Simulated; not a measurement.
With PBEsol (plane waves, PAW), SiNi₂ in the orthorhombic phase (Pnma; Si on 4c, Ni on 4c, Ni on 4c) relaxes to a = 4.922 Å, b = 3.696 Å, c = 7.004 Å. Its formation energy from the elements is -0.62 eV/atom, with no fitted shifts.

Electronic character: metallic (no gap).

An equation-of-state fit gives a bulk modulus of 213 GPa. The highest mode at Γ lies at 49.4 meV.

Measured, for comparison: ΔH_f (eV/atom) -0.52 [room temperature; 298 K; as given in Amanda Wang, Ryan Kingsbury, Matthew McDermott et al., Scientific Reports (2021), doi:10.1038/s41598-021-94550-5] against -0.62. The calculation is for a static lattice.

The PBEsol relaxation kept the symmetry of its start; of distortions, only those at the zone centre were tested. No spin polarisation was allowed. The references are the lowest solids computed at this level, not always the standard phases.

Potentials: the later of the program's two PAW sets.
